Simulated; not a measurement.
Ir (fcc (Cu type)): measured values beside static-lattice DFT from the program (plane waves, PAW), each functional on its own relaxed cell.

Basis and source of the measured values:
- a, V: static lattice; 0 K; static lattice: zero-point anharmonic expansion removed; as given in Daniel Mejia-Rodriguez, S. B. Trickey, Physical review. B. (2018), arXiv:1807.09216
- B₀: static lattice; 0 K; corrected for temperature and zero-point phonon effects; as given in H. Levämäki, M. P. J. Punkkinen, K. Kokko et al., Physical Review B (2014), arXiv:1402.3671
- C11, C12, C44: temperature not stated; as given in Michael J. Mehl, Dimitrios A. Papaconstantopoulos, Physical review. B, Condensed matter (1996), arXiv:mtrl-th/9602003

| quantity | measured | LDA | PBE | PBEsol | r²SCAN |
|---|---|---|---|---|---|
| a (Å) | 3.831 | 3.811 | 3.870 | 3.830 | (withheld) |
| V (Å³/atom) | 14.06 | 13.84 | 14.49 | 14.05 | (withheld) |
| B₀ (GPa) | 365 | 405 | 348 | 387 | (withheld) |
| C11 (GPa) | 590 | 672 | – | 647 | (withheld) |
| C12 (GPa) | 249 | 272 | – | 257 | (withheld) |
| C44 (GPa) | 262 | 293 | – | 284 | (withheld) |

Problem. What belongs in the gaps?

Solution. 
- a (Å), r²SCAN: 3.845
- V (Å³/atom), r²SCAN: 14.21
- B₀ (GPa), r²SCAN: 378
- C11 (GPa), r²SCAN: 636
- C12 (GPa), r²SCAN: 250
- C44 (GPa), r²SCAN: 277

Errors where the measurement is reduced to the static lattice: a: LDA -0.5 %, PBE 1.0 %, PBEsol 0.0 %, r²SCAN 0.4 %; V: LDA -1.6 %, PBE 3.1 %, PBEsol -0.1 %, r²SCAN 1.1 %; B₀: LDA 10.9 %, PBE -4.8 %, PBEsol 5.9 %, r²SCAN 3.6 %.

Where the basis is not the static lattice, differences also hold thermal and zero-point effects, which the calculations leave out.

All cells were relaxed under the symmetry of their starts (and spin orders); stability against distortions was not tested throughout. Named crystals with no word on spin ran without spin polarisation. Spin–orbit coupling is left out wherever it is not named.

Potentials: the earlier of the program's two PAW sets. The files were generated under PBE; for other functionals the program regenerates the frozen cores, and for LDA and PBEsol the local potential too.

The program is a plane-wave DFT code.
